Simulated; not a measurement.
With plane-wave PAW HSE06, HfO₂ in the monoclinic phase (P2_1/c; Hf on 4e, O on 4e, O on 4e) relaxes to a = 5.127 Å, b = 5.175 Å, c = 5.301 Å, β = 99.6°.

It is gapped at this level: 5.72 eV (indirect).

Bader charges are Hf +2.77, O -1.41 to -1.36 e.

Measured, for comparison: gap (eV) 5.70 [temperature not stated; as given in Kamal Choudhary, Qin Zhang, Andrew C.E. Reid et al., Scientific Data (2018), arXiv:1804.01032] against 5.72 (no spin–orbit coupling). The calculation is for a static lattice.

The HSE06 relaxation kept the symmetry of its start. No spin polarisation was allowed. The hybrid was solved on a coarse mesh, the path and, where they were found, the r²SCAN edge points; its band edges are the extreme levels among these. Scalar-relativistic: spin–orbit coupling is off unless named, which matters more the heavier the elements.

Potentials: the later of the program's two PAW sets.
